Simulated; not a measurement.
According to r²SCAN (plane waves, PAW), Ti in the hcp (Mg type) structure (P6_3/mmc) relaxes to a = 2.935 Å, c = 4.642 Å. Ti has 12 nearest neighbours from 2.87 Å (anticuboctahedral).

Electronic character: metallic (no gap).

The bulk modulus is 117 GPa. The relaxed-ion elastic constants in GPa are C11 = 178, C12 = 98.2, C13 = 76.0, C33 = 196, C44 = 47.7. The elastic constants imply a Debye temperature near 411 K.

Measured, for comparison: V (Å³/atom) 17.50 [static lattice; 0 K; as given in K. Lejaeghere, V. Van Speybroeck, G. Van Oost et al., Critical reviews in solid state and materials sciences (2013), arXiv:1204.2733] against 17.31; B₀ (GPa) 108 [static lattice; 0 K; as given in Vázquez-Parga, Fernández-Martínez, Viñes, J. Chem. Theory Comput. (2023), doi:10.1021/acs.jctc.3c00612] against 117; C11 (GPa) 176 [0 K or low temperature; 4 K; as given in Alberto Ferrari, Malte Schröder, Yury Lysogorskiy et al., Modelling and Simulation in Materials Science and Engineering (2019), arXiv:1905.01197] against 178. The calculation is for a static lattice.

The r²SCAN relaxation kept the symmetry of its start. No spin polarisation was allowed. As this level gives no gap, shear constants depend on the k-mesh and smearing (Fermi–Dirac, 0.1 eV here). Axis ratios of metals converge slowly with the k-mesh, so a and c are less sure than the volume.

Potentials: the earlier of the program's two PAW sets. The files were generated under PBE; for other functionals the program regenerates the frozen cores, and for LDA and PBEsol the local potential too.
